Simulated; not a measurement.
In plane-wave PAW PBEsol, GePt in the orthorhombic phase (Pnma; Pt on 4c, Ge on 4c) relaxes to a = 5.738 Å, b = 3.716 Å, c = 6.065 Å. Its formation energy from the elements is -0.51 eV/atom, with no fitted shifts.

Electronic character: metallic (no gap).

The elastic constants imply a Debye temperature near 280 K.

Measured, for comparison: ΔH_f (eV/atom) -0.47 [room temperature; 298 K; as given in Amanda Wang, Ryan Kingsbury, Matthew McDermott et al., Scientific Reports (2021), doi:10.1038/s41598-021-94550-5] against -0.51. The calculation is for a static lattice.

The cell was relaxed with PBEsol under the symmetry of its start. The run is not spin-polarised. As this level gives no gap, shear constants depend on the k-mesh and smearing (Fermi–Dirac, 0.1 eV here). On the denser mesh and wider smearing of the elastic run this cell carries a stress of 0.4 GPa. The references are the lowest solids computed at this level, not always the standard phases. Scalar-relativistic: spin–orbit coupling is off unless named, which matters more the heavier the elements.

Potentials: the later of the program's two PAW sets.
